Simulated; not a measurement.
# NaS+ (triplet): PBE, r2SCAN, PBE0, B3LYP, r2SCAN0, wB97M-V, B2PLYP, RPA-PBE over vertical gaps between states, cc-pVDZ

Aim: run NaS+ (triplet) with these functionals over vertical gaps between states, and hold them against the top wave-function level at the same points.

Computed with an electronic-structure code, Gaussian basis. Level: cc-pVDZ, all electrons in the functionals, frozen cores in the correlation of double hybrids and RPA.

The runs, in order: PBE, r2SCAN, PBE0, B3LYP, r2SCAN0, wB97M-V, B2PLYP, RPA-PBE, at charge 1, triplet; charge 1, singlet; charge 1, quintet (not every functional at every point).

17 further runs of the same task are left out: 6 for a known fault of the program, 4 that didn't finish, 7 set aside as unsound or not needed.

## 1. What is computed

The geometry is a PBE0/def2-TZVP stationary point (not a proven minimum).

2 atoms, charge 1, spin multiplicity 3.

Atoms are counted from 1 here; the program's logs count them from 0.

Bond lengths: S1–Na2 2.856 Å.

As a file:

```xyz
2
NaS
S     0.00000    0.00000    0.00000
Na    0.00000    0.00000    2.85590
```

No dispersion term is added; wB97M-V holds VV10 nonlocal correlation. B3LYP takes the VWN-RPA correlation.

The geometry shown and the zero of energy belong to the point charge 1, triplet. The yardstick, FCI, and other wave-function levels (R restricted, U unrestricted, valence and pair active spaces) come from earlier runs.

## 2. PBE, charge 1, triplet

File in.yaml:

```yaml
crystal:
  periodic: [false, false, false]
  atoms:
    - {symbol: S, position_ang: [0.000000, 0.000000, 0.000000]}
    - {symbol: Na, position_ang: [0.000000, 0.000000, 2.855900]}
basis:
  gaussian: {orbitals: cc-pVDZ}
total_charge: 1
magnetization: {spin_polarized: true, initial_magnetization: 2}
hamiltonian: {xc: {name: PBE}}
output: {orbitals: {seedname: orbitals}}
```

Run with:

```bash
dft run in.yaml --threads 1 --pin off --events-out ev --progress --plain --max-ram 2393MiB
```

The log of the run:

```text
Functional definition: PBE
  name "PBE"
  cite "Perdew, Burke & Ernzerhof, Phys. Rev. Lett. 77, 3865 (1996) doi:10.1103/PhysRevLett.77.3865"
  parent pbe
  parameter kappa = 0.804
  parameter beta = 0.06672455060314922
  exchange = pbe_x(kappa = kappa, mu = beta*pi^2/3)
  correlation = pbe_c(beta = beta)
359 factors; integrals over basis functions are off by at most 4.1e-4 eV
mean field evaluation 1: about -15233.8503 eV, gradient 1.7e1 eV
mean field evaluation 2: about -15233.8779 eV, gradient 1.7e1 eV
mean field evaluation 4: about -15236.0924 eV, gradient 4.1e-1 eV
mean field evaluation 8: about -15236.0918 eV, gradient 3.0e-3 eV
mean field evaluation 16: about -15235.4123 eV, gradient 4.0e0 eV
mean field evaluation 32: about -15236.0885 eV, gradient 5.9e-1 eV
mean field -15236.09176800 eV, -559.9160450799 hartree, gradient 7.7e-6 eV, S^2 2.003421; 4 other end points of the search recorded, 0 dependent functions left out
reference -15236.09184259 eV, -559.9160478213 hartree; 14, 12 occupied and 22, 24 virtual orbitals, 359 factors
Total energy: -15236.09184259 eV, -559.9160478213 hartree
```

It took 2.6 s on 1 thread of Arm Neoverse V1, shared host.

From the report: ⟨S²⟩ of the determinant 2.003 (pure triplet: 2.00).

## 3. PBE, charge 1, singlet

in.yaml: that of step 2 with these lines changed.

```diff
@@ -8,3 +8,3 @@
 total_charge: 1
-magnetization: {spin_polarized: true, initial_magnetization: 2}
+magnetization: {spin_polarized: true, initial_magnetization: 0}
 hamiltonian: {xc: {name: PBE}}
```

Same command.

The log of the run, cut to the lines that bear on the results:

```text
Functional definition: PBE
  name "PBE"
  cite "Perdew, Burke & Ernzerhof, Phys. Rev. Lett. 77, 3865 (1996) doi:10.1103/PhysRevLett.77.3865"
  parent pbe
[...]
359 factors; integrals over basis functions are off by at most 4.1e-4 eV
[...]
mean field -15235.66579657 eV, -559.9003909189 hartree, gradient 1.0e-5 eV, S^2 1.005663; 13 other end points of the search recorded, 0 dependent functions left out
reference -15235.66587095 eV, -559.9003936521 hartree; 13, 13 occupied and 23, 23 virtual orbitals, 359 factors
Total energy: -15235.66587095 eV, -559.9003936521 hartree
```

Run time: 11 s. Hardware: 1 thread of Arm Neoverse V1, shared host.

From the report: ⟨S²⟩ of the determinant 1.006 (pure singlet: 0.00). The determinant is far from a pure spin state, so its energy mixes those of several spin states (harmless only where they are near-degenerate, as at dissociation).

From charge 1, triplet: +0.426 eV.

## 4. PBE, charge 1, quintet

in.yaml: that of step 3 with these lines changed.

```diff
@@ -8,3 +8,3 @@
 total_charge: 1
-magnetization: {spin_polarized: true, initial_magnetization: 0}
+magnetization: {spin_polarized: true, initial_magnetization: 4}
 hamiltonian: {xc: {name: PBE}}
```

Same command.

The log of the run:

```text
Functional definition: PBE
  name "PBE"
  cite "Perdew, Burke & Ernzerhof, Phys. Rev. Lett. 77, 3865 (1996) doi:10.1103/PhysRevLett.77.3865"
  parent pbe
  parameter kappa = 0.804
  parameter beta = 0.06672455060314922
  exchange = pbe_x(kappa = kappa, mu = beta*pi^2/3)
  correlation = pbe_c(beta = beta)
359 factors; integrals over basis functions are off by at most 4.1e-4 eV
mean field evaluation 1: about -15229.5212 eV, gradient 7.2e0 eV
mean field evaluation 2: about -15229.7613 eV, gradient 4.2e0 eV
mean field evaluation 4: about -15229.8785 eV, gradient 6.8e-2 eV
mean field evaluation 8: about -15229.8736 eV, gradient 7.2e-4 eV
mean field -15229.87359333 eV, -559.6875313757 hartree, gradient 1.2e-5 eV, S^2 6.000178; 0 other end points of the search recorded, 0 dependent functions left out
reference -15229.87364953 eV, -559.6875334412 hartree; 15, 11 occupied and 21, 25 virtual orbitals, 359 factors
Total energy: -15229.87364953 eV, -559.6875334412 hartree
```

It took 1.1 s on 1 thread of Arm Neoverse V1, shared host.

From the report: ⟨S²⟩ of the determinant 6.000 (pure quintet: 6.00).

From charge 1, triplet: +6.218 eV.

## 5. r2SCAN, charge 1, triplet

File in.yaml:

```yaml
crystal:
  periodic: [false, false, false]
  atoms:
    - {symbol: S, position_ang: [0.000000, 0.000000, 0.000000]}
    - {symbol: Na, position_ang: [0.000000, 0.000000, 2.855900]}
basis:
  gaussian: {orbitals: cc-pVDZ}
total_charge: 1
magnetization: {spin_polarized: true, initial_magnetization: 2}
hamiltonian: {xc: {name: r2SCAN}}
```

Launched as before.

The log of the run, cut to the lines that bear on the results:

```text
Functional definition: r2SCAN
  name "r2SCAN"
  cite "Furness, Kaplan, Ning, Perdew & Sun, J. Phys. Chem. Lett. 11, 8208 (2020) doi:10.1021/acs.jpclett.0c02405"
  cite "Furness, Kaplan, Ning, Perdew & Sun, J. Phys. Chem. Lett. 11, 9248 (2020) doi:10.1021/acs.jpclett.0c03077"
  parent r2scan
[...]
359 factors; integrals over basis functions are off by at most 4.1e-4 eV
[...]
mean field -15242.51218999 eV, -560.1519912361 hartree, gradient 5.1e-6 eV, S^2 2.005929; 4 other end points of the search recorded, 0 dependent functions left out
reference -15242.51221096 eV, -560.1519920068 hartree; 14, 12 occupied and 22, 24 virtual orbitals, 359 factors
Total energy: -15242.51221096 eV, -560.1519920068 hartree
```

Run time: 7 s. Hardware: 1 thread of Arm Neoverse V1, shared host.

From the report: ⟨S²⟩ of the determinant 2.006 (pure triplet: 2.00).

## 6. r2SCAN, charge 1, singlet

in.yaml: that of step 5 with these lines changed.

```diff
@@ -8,3 +8,3 @@
 total_charge: 1
-magnetization: {spin_polarized: true, initial_magnetization: 2}
+magnetization: {spin_polarized: true, initial_magnetization: 0}
 hamiltonian: {xc: {name: r2SCAN}}
```

Same command.

The log of the run, cut to the lines that bear on the results:

```text
Functional definition: r2SCAN
  name "r2SCAN"
  cite "Furness, Kaplan, Ning, Perdew & Sun, J. Phys. Chem. Lett. 11, 8208 (2020) doi:10.1021/acs.jpclett.0c02405"
  cite "Furness, Kaplan, Ning, Perdew & Sun, J. Phys. Chem. Lett. 11, 9248 (2020) doi:10.1021/acs.jpclett.0c03077"
  parent r2scan
[...]
359 factors; integrals over basis functions are off by at most 4.1e-4 eV
[...]
mean field -15242.11126337 eV, -560.1372574549 hartree, gradient 8.2e-6 eV, S^2 1.011150; 12 other end points of the search recorded, 0 dependent functions left out
reference -15242.11128412 eV, -560.1372582172 hartree; 13, 13 occupied and 23, 23 virtual orbitals, 359 factors
Total energy: -15242.11128412 eV, -560.1372582172 hartree
```

Wall time 29 s (1 thread of Arm Neoverse V1, shared host).

From the report: ⟨S²⟩ of the determinant 1.011 (pure singlet: 0.00). The determinant is far from a pure spin state, so its energy mixes those of several spin states (harmless only where they are near-degenerate, as at dissociation).

From charge 1, triplet: +0.401 eV.

## 7. r2SCAN, charge 1, quintet

in.yaml: that of step 6 with these lines changed.

```diff
@@ -8,3 +8,3 @@
 total_charge: 1
-magnetization: {spin_polarized: true, initial_magnetization: 0}
+magnetization: {spin_polarized: true, initial_magnetization: 4}
 hamiltonian: {xc: {name: r2SCAN}}
```

The command is unchanged.

The log of the run:

```text
Functional definition: r2SCAN
  name "r2SCAN"
  cite "Furness, Kaplan, Ning, Perdew & Sun, J. Phys. Chem. Lett. 11, 8208 (2020) doi:10.1021/acs.jpclett.0c02405"
  cite "Furness, Kaplan, Ning, Perdew & Sun, J. Phys. Chem. Lett. 11, 9248 (2020) doi:10.1021/acs.jpclett.0c03077"
  parent r2scan
  parameter k0 = 0.174
  parameter k1 = 0.065
  parameter a1 = 4.9479
  exchange = r2scan_x(k0 = k0, k1 = k1, a1 = a1)
  correlation = r2scan_c
359 factors; integrals over basis functions are off by at most 4.1e-4 eV
mean field evaluation 1: about -15235.8753 eV, gradient 6.0e0 eV
mean field evaluation 2: about -15236.0658 eV, gradient 2.8e0 eV
mean field evaluation 4: about -15236.1134 eV, gradient 4.2e-1 eV
mean field evaluation 8: about -15236.1048 eV, gradient 5.4e-3 eV
mean field -15236.10483193 eV, -559.9165251708 hartree, gradient 2.8e-5 eV, S^2 6.000482; 0 other end points of the search recorded, 0 dependent functions left out
reference -15236.10486253 eV, -559.9165262951 hartree; 15, 11 occupied and 21, 25 virtual orbitals, 359 factors
Total energy: -15236.10486253 eV, -559.9165262951 hartree
```

Run time: 3.3 s. Hardware: 1 thread of Arm Neoverse V1, shared host.

From the report: ⟨S²⟩ of the determinant 6.000 (pure quintet: 6.00).

From charge 1, triplet: +6.407 eV.

## 8. PBE0, charge 1, triplet

in.yaml: that of step 7 with these lines changed.

```diff
@@ -8,3 +8,4 @@
 total_charge: 1
-magnetization: {spin_polarized: true, initial_magnetization: 4}
-hamiltonian: {xc: {name: r2SCAN}}
+magnetization: {spin_polarized: true, initial_magnetization: 2}
+hamiltonian: {xc: {name: PBE0}}
+output: {orbitals: {seedname: orbitals}}
```

Launched as before.

The log of the run:

```text
Functional definition: PBE0
  name "PBE0"
  cite "Adamo & Barone, J. Chem. Phys. 110, 6158 (1999) doi:10.1063/1.478522"
  cite "Perdew, Burke & Ernzerhof, Phys. Rev. Lett. 77, 3865 (1996) doi:10.1103/PhysRevLett.77.3865"
  parent pbe
  parameter a = 0.25
  parameter kappa = 0.804
  parameter beta = 0.06672455060314922
  exchange = (1 - a)*pbe_x(kappa = kappa, mu = beta*pi^2/3) + a*exact_x
  correlation = pbe_c(beta = beta)
359 factors; integrals over basis functions are off by at most 4.1e-4 eV
mean field evaluation 1: about -15236.0017 eV, gradient 1.4e1 eV
mean field evaluation 2: about -15237.0741 eV, gradient 8.6e0 eV
mean field evaluation 4: about -15237.5378 eV, gradient 2.6e-1 eV
mean field evaluation 8: about -15237.5453 eV, gradient 2.5e-3 eV
mean field evaluation 16: about -15237.5453 eV, gradient 1.1e-5 eV
mean field -15237.54528955 eV, -559.9694610117 hartree, gradient 1.1e-5 eV, S^2 2.004143; 1 other end points of the search recorded, 0 dependent functions left out
reference -15237.54533350 eV, -559.9694626270 hartree; 14, 12 occupied and 22, 24 virtual orbitals, 359 factors
Total energy: -15237.54533350 eV, -559.9694626270 hartree
```

Run time: 2.1 s. Hardware: 1 thread of Arm Neoverse V1, shared host.

From the report: ⟨S²⟩ of the determinant 2.004 (pure triplet: 2.00).

The fields below are evaluated on a grid from the run's orbitals.

Frontier orbitals at PBE0/cc-pVDZ (alpha spin), with the share of their density that lies nearest to each atom:

```tsv
orbital	energy (eV)	lies on
HOMO-1	-14.63	S1 99 %
HOMO	-13.65	S1 95 %
LUMO	-5.93	Na2 89 %; S1 11 %
```

ELF in a plane through or near 2 of the atoms.

Values, 10 rows by 14 columns:
```
0.00 0.00 0.00 0.00 0.00 0.00 0.00 0.00 0.00 0.00 0.00 0.00 0.00 0.00
0.00 0.00 0.03 0.07 0.08 0.08 0.10 0.08 0.01 0.00 0.00 0.00 0.00 0.00
0.00 0.03 0.19 0.33 0.34 0.33 0.36 0.28 0.01 0.00 0.00 0.00 0.00 0.00
0.00 0.23 0.63 0.81 0.77 0.75 0.80 0.23 0.03 0.24 0.11 0.01 0.00 0.00
0.01 0.47 0.86 0.94 0.18 0.23 0.93 0.11 0.46 0.82 0.69 0.07 0.00 0.00
0.02 0.52 0.88 0.94 0.48 0.34 0.95 0.09 0.63 0.42 0.80 0.11 0.00 0.00
0.01 0.37 0.78 0.91 0.61 0.65 0.90 0.15 0.19 0.65 0.41 0.03 0.00 0.00
0.00 0.10 0.41 0.60 0.60 0.58 0.60 0.30 0.01 0.03 0.02 0.00 0.00 0.00
0.00 0.01 0.12 0.21 0.22 0.22 0.25 0.22 0.01 0.00 0.00 0.00 0.00 0.00
0.00 0.00 0.00 0.01 0.02 0.02 0.02 0.01 0.00 0.00 0.00 0.00 0.00 0.00
```
The map spans 8.1 Å across and 5.2 Å up, centred on the molecule. Atoms in the plane (x, y in Å): S1 (-1.4, 0.0), Na2 (1.4, 0.0).

On the surface of density 0.002 e/bohr³ the electrostatic potential runs from 3.27 V near S1 to 11.21 V near Na2.

The spin density lies nearest to S1 100 %.

## 9. PBE0, charge 1, singlet

in.yaml: that of step 8 with these lines changed.

```diff
@@ -8,3 +8,3 @@
 total_charge: 1
-magnetization: {spin_polarized: true, initial_magnetization: 2}
+magnetization: {spin_polarized: true, initial_magnetization: 0}
 hamiltonian: {xc: {name: PBE0}}
```

The command is unchanged.

The log of the run, cut to the lines that bear on the results:

```text
Functional definition: PBE0
  name "PBE0"
  cite "Adamo & Barone, J. Chem. Phys. 110, 6158 (1999) doi:10.1063/1.478522"
  cite "Perdew, Burke & Ernzerhof, Phys. Rev. Lett. 77, 3865 (1996) doi:10.1103/PhysRevLett.77.3865"
  parent pbe
[...]
359 factors; integrals over basis functions are off by at most 4.1e-4 eV
[...]
mean field -15237.10752400 eV, -559.9533734248 hartree, gradient 1.6e-5 eV, S^2 1.008083; 6 other end points of the search recorded, 0 dependent functions left out
reference -15237.10756765 eV, -559.9533750287 hartree; 13, 13 occupied and 23, 23 virtual orbitals, 359 factors
Total energy: -15237.10756765 eV, -559.9533750287 hartree
```

Run time: 6 s. Hardware: 1 thread of Arm Neoverse V1, shared host.

From the report: ⟨S²⟩ of the determinant 1.008 (pure singlet: 0.00). The determinant is far from a pure spin state, so its energy mixes those of several spin states (harmless only where they are near-degenerate, as at dissociation).

From charge 1, triplet: +0.438 eV.

## 10. PBE0, charge 1, quintet

in.yaml: that of step 9 with these lines changed.

```diff
@@ -8,3 +8,3 @@
 total_charge: 1
-magnetization: {spin_polarized: true, initial_magnetization: 0}
+magnetization: {spin_polarized: true, initial_magnetization: 4}
 hamiltonian: {xc: {name: PBE0}}
```

The command is unchanged.

The log of the run:

```text
Functional definition: PBE0
  name "PBE0"
  cite "Adamo & Barone, J. Chem. Phys. 110, 6158 (1999) doi:10.1063/1.478522"
  cite "Perdew, Burke & Ernzerhof, Phys. Rev. Lett. 77, 3865 (1996) doi:10.1103/PhysRevLett.77.3865"
  parent pbe
  parameter a = 0.25
  parameter kappa = 0.804
  parameter beta = 0.06672455060314922
  exchange = (1 - a)*pbe_x(kappa = kappa, mu = beta*pi^2/3) + a*exact_x
  correlation = pbe_c(beta = beta)
359 factors; integrals over basis functions are off by at most 4.1e-4 eV
mean field evaluation 1: about -15231.0627 eV, gradient 5.0e0 eV
mean field evaluation 2: about -15231.1944 eV, gradient 1.9e0 eV
mean field evaluation 4: about -15231.2153 eV, gradient 2.5e-1 eV
mean field evaluation 8: about -15231.2741 eV, gradient 1.3e-2 eV
mean field evaluation 16: about -15231.2741 eV, gradient 4.3e-6 eV
mean field -15231.27410221 eV, -559.7389991279 hartree, gradient 4.3e-6 eV, S^2 6.000225; 0 other end points of the search recorded, 0 dependent functions left out
reference -15231.27414396 eV, -559.7390006622 hartree; 15, 11 occupied and 21, 25 virtual orbitals, 359 factors
Total energy: -15231.27414396 eV, -559.7390006622 hartree
```

Run time: 1.9 s. Hardware: 1 thread of Arm Neoverse V1, shared host.

From the report: ⟨S²⟩ of the determinant 6.000 (pure quintet: 6.00).

From charge 1, triplet: +6.271 eV.

Orbitals, density, ELF and potential are computed afterwards from the orbital file.

Frontier orbitals at PBE0/cc-pVDZ (alpha spin), with the share of their density that lies nearest to each atom:

```tsv
orbital	energy (eV)	lies on
HOMO	-7.82	Na2 76 %; S1 24 %
LUMO	-4.54	Na2 77 %; S1 23 %
```

ELF in a plane through or near 2 of the atoms.

Ten even steps from ' ' (0.00) to '@' (0.91):
```
                          ..==++****++--::              
                          ..++%%@@@@%%##++--..          
                          ..++%%@@@@@@%%##**--..        
            ....::....      ==%%%%##++====++++--..      
          ..::------::..    ==##**==--::::--====::      
        ..--==**####**--..  ::--::..        ::----..    
      ..--++##%%@@@@%%##--......    ..        ..--::    
      ::==##%%@@####%%@@##::    ..==**++::      ::--    
    ..--**%%@@**..::::##%%--    ==%%@@@@##::    ..--..  
    ..--**%%@@==++@@--**%%==  ..**%%++%%%%--    ..--..  
    ..--**%%@@--++@@--**%%==  ..**%%==%%%%--    ..--..  
    ..--**%%@@**::--::##%%--    ==%%@@@@##::    ..--..  
      ::==##%%%%##++##%%**::    ..==**++--      ::--    
      ..--++##%%%%@@%%##--......    ....      ..--::    
        ..--==**####**--..  ::--::          ..----..    
          ..::------::..    ==##**==::::::--====..      
            ..::::....      ==%%%%##++++++++++--..      
                          ..++%%@@@@@@%%##**--..        
                          ..++%%@@@@%%##++--..          
                          ..==******++--..              
```
The map spans 8.1 Å across and 5.2 Å up, centred on the molecule. Atoms in the plane (x, y in Å): S1 (-1.4, 0.0), Na2 (1.4, 0.0).

log10 of the density (e/Å³) in the same plane.

Ten even steps from ' ' (-4.0) to '@' (1.8):
```
            ........::::::::::::::::::::::::......      
        ....::::::::::::::::----------::::::::......    
      ....::::----------------------------::::::......  
    ..::::--------==------------------------::::::....  
    ..::::----==========--------==------------::::......
  ..::::--====++++++++==================------::::::....
  ..::--====++++******++++========++++++====----::::....
..::::--==++++**********++++====++******++==----::::::..
..::----==++****%%%%##****++==++**##%%%%**++==----::::..
..::--====++**##@@@@%%##**++==++##%%@@%%##++==----::::..
..::--====++**##@@@@@@##**++==++##%%@@%%##++==----::::..
..::----==++****##%%##****++==++**##%%%%**++==----::::..
..::::--==++++**********++++====++******++==----::::::..
  ..::--====++++******++++========++++++====----::::....
  ..::::--====++++++++==================------::::::....
    ..::::----==========--------==------------::::......
    ..::::--------==------------------------::::::....  
      ....::::----------------------------::::::......  
        ......::::::::::::::----------::::::::......    
            ........::::::::::::::::::::::::......      
```
The map spans 8.1 Å across and 5.2 Å up, centred on the molecule. Atoms in the plane (x, y in Å): S1 (-1.4, 0.0), Na2 (1.4, 0.0).

On the surface of density 0.002 e/bohr³ the electrostatic potential runs from 5.29 V near Na2 to 7.73 V near S1.

The spin density lies nearest to S1 81 %; Na2 19 %.

## 11. B3LYP, charge 1, triplet

File in.yaml:

```yaml
crystal:
  periodic: [false, false, false]
  atoms:
    - {symbol: S, position_ang: [0.000000, 0.000000, 0.000000]}
    - {symbol: Na, position_ang: [0.000000, 0.000000, 2.855900]}
basis:
  gaussian: {orbitals: cc-pVDZ}
total_charge: 1
magnetization: {spin_polarized: true, initial_magnetization: 2}
hamiltonian: {xc: {name: B3LYP}}
```

Same command.

The log of the run, cut to the lines that bear on the results:

```text
Functional definition: B3LYP
  name "B3LYP"
  cite "Stephens, Devlin, Chabalowski & Frisch, J. Phys. Chem. 98, 11623 (1994) doi:10.1021/j100096a001"
  cite "Becke, Phys. Rev. A 38, 3098 (1988) doi:10.1103/PhysRevA.38.3098"
  cite "Lee, Yang & Parr, Phys. Rev. B 37, 785 (1988) doi:10.1103/PhysRevB.37.785"
  cite "Vosko, Wilk & Nusair, Can. J. Phys. 58, 1200 (1980) doi:10.1139/p80-159"
[...]
359 factors; integrals over basis functions are off by at most 4.1e-4 eV
[...]
mean field -15244.87534563 eV, -560.2388356042 hartree, gradient 2.6e-5 eV, S^2 2.003540; 1 other end points of the search recorded, 0 dependent functions left out
reference -15244.87561593 eV, -560.2388455374 hartree; 14, 12 occupied and 22, 24 virtual orbitals, 359 factors
Total energy: -15244.87561593 eV, -560.2388455374 hartree
```

Run time: 1.8 s. Hardware: 1 thread of Arm Neoverse V1, shared host.

From the report: ⟨S²⟩ of the determinant 2.004 (pure triplet: 2.00).

## 12. B3LYP, charge 1, singlet

in.yaml: that of step 11 with these lines changed.

```diff
@@ -8,3 +8,3 @@
 total_charge: 1
-magnetization: {spin_polarized: true, initial_magnetization: 2}
+magnetization: {spin_polarized: true, initial_magnetization: 0}
 hamiltonian: {xc: {name: B3LYP}}
```

The command is unchanged.

The log of the run, cut to the lines that bear on the results:

```text
Functional definition: B3LYP
  name "B3LYP"
  cite "Stephens, Devlin, Chabalowski & Frisch, J. Phys. Chem. 98, 11623 (1994) doi:10.1021/j100096a001"
  cite "Becke, Phys. Rev. A 38, 3098 (1988) doi:10.1103/PhysRevA.38.3098"
  cite "Lee, Yang & Parr, Phys. Rev. B 37, 785 (1988) doi:10.1103/PhysRevB.37.785"
  cite "Vosko, Wilk & Nusair, Can. J. Phys. 58, 1200 (1980) doi:10.1139/p80-159"
[...]
359 factors; integrals over basis functions are off by at most 4.1e-4 eV
[...]
mean field -15244.49485653 eV, -560.2248528876 hartree, gradient 1.8e-5 eV, S^2 1.006116; 9 other end points of the search recorded, 0 dependent functions left out
reference -15244.49512214 eV, -560.2248626485 hartree; 13, 13 occupied and 23, 23 virtual orbitals, 359 factors
Total energy: -15244.49512214 eV, -560.2248626485 hartree
```

Wall time 11 s (1 thread of Arm Neoverse V1, shared host).

From the report: ⟨S²⟩ of the determinant 1.006 (pure singlet: 0.00). The determinant is far from a pure spin state, so its energy mixes those of several spin states (harmless only where they are near-degenerate, as at dissociation).

From charge 1, triplet: +0.380 eV.

[end of part 1 of 2]
